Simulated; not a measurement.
Property card for Ta2C

Ta2C:
```cif
data_CTa2
_chemical_formula_sum 'Ta2 C1'
_space_group_name_H-M_alt 'P-3m1'
_space_group_IT_number 164
_space_group_name_Hall '-P 3 2"'
_cell_length_a 3.10981
_cell_length_b 3.10981
_cell_length_c 4.94344
_cell_angle_alpha 90.000
_cell_angle_beta 90.000
_cell_angle_gamma 120.000
loop_
_atom_site_label
_atom_site_type_symbol
_atom_site_symmetry_multiplicity
_atom_site_Wyckoff_symbol
_atom_site_fract_x
_atom_site_fract_y
_atom_site_fract_z
_atom_site_occupancy
Ta1 Ta 2 d 0.33333 0.66667 0.25352 1
C1 C 1 a 0.00000 0.00000 0.00000 1
```

Space group P-3m1 (No. 164); conventional cell a = 3.1098 Å, b = 3.1098 Å, c = 4.9434 Å, α = 90.00°, β = 90.00°, γ = 120.00°.

Method: DFT-r²SCAN with PAW potentials. Structure relaxed to zero pressure with the same functional. Other levels are named where they apply.

**Cell and energy**

- Volume per atom = 13.80 Å³
- Density = 15.00 g/cm³
- Formation energy from the elements (no fitted shifts) = -0.70 eV/atom

**Electronic structure**

- Electronic character: metallic (no gap)
- Density of states at the Fermi level: 0.20 states/eV per atom (mean over ±0.08 eV)
- Gap with spin–orbit coupling: none (metallic)

**Mechanics**

Bulk modulus (Birch–Murnaghan fit): 273 GPa
Pressure derivative B′: 4.2

**Charges**

- Bader charges = Ta +1.00, C -2.01 e

Measured values beside these (the calculation is for a static lattice, so differences also hold thermal and zero-point effects unless the basis says static lattice):

```tsv
quantity	measured	r²SCAN	basis and source
ΔH_f (eV/atom)	-0.72	-0.70	room temperature; 298 K; as given in Amanda Wang, Ryan Kingsbury, Matthew McDermott et al., Scientific Reports (2021), doi:10.1038/s41598-021-94550-5
```

The workflow started from an entry of the Crystallography Open Database (COD, 293 K). Its standing as an ambient phase is unchecked. The r²SCAN relaxation kept the symmetry of its start; its stability against distortions is not shown here. No spin polarisation was allowed. The references are the lowest solids computed at this level, not always the standard phases. Scalar-relativistic: spin–orbit coupling is off unless named, which matters more the heavier the elements.

Potentials: the later of the program's two PAW sets.
